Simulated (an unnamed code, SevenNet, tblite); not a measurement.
Rock-salt MgSe, lattice parameter a

Reference value: 5.46 Å (measured, room temperature, no zero-point or thermal correction; as tabulated in Lucero et al. (2012), arXiv:1111.4515).

```tsv
level (code)	value (Å)	difference (%)
IPEA1-xTB (tblite)	5.461	+0.02
SevenNet-l3i5	5.508	+0.88
LDA (unnamed code)	5.391	-1.26
PBE (unnamed code)	5.508	+0.88
PBEsol (unnamed code)	5.450	-0.18
PBE-D4 (unnamed code)	5.442	-0.33
rVV10 (unnamed code)	5.532	+1.32
r²SCAN-D4 (unnamed code)	5.451	-0.16
r²SCAN+rVV10 (unnamed code)	5.454	-0.11
HSE06 (unnamed code)	5.465	+0.09
PBE0 (unnamed code)	5.466	+0.11
Hartree–Fock (unnamed code)	5.572	+2.05
```

Leaving aside IPEA1-xTB (doubt noted below): The reference is not for a static lattice or low temperature, so close values are not ranked against it. Off by more than 1.25 %, or 1.75 % on the side where a correction would as a rule narrow the miss (bounds picked here): Hartree–Fock (+2.05 %), rVV10 (+1.32 %).

The reference isn't brought to a static lattice, while the calculations are for one, so the differences are not the levels' errors alone. A static lattice is as a rule a little smaller than the measured one.  IPEA1-xTB: this parameter set was refitted to ionisation energies, not structures. IPEA1-xTB: the run uses a supercell at the zone centre in place of a k mesh. Cutoffs and k meshes differ between the levels. The unnamed code's density-functional and Hartree–Fock values are scalar-relativistic unless marked +SOC, with PAW data made under PBE.

Machine-learned potentials (SevenNet-l3i5) are trained on DFT data: a solid inside that data is no test of them.

Differences are worked out from the printed values.

The unnamed code is a first-principles code.
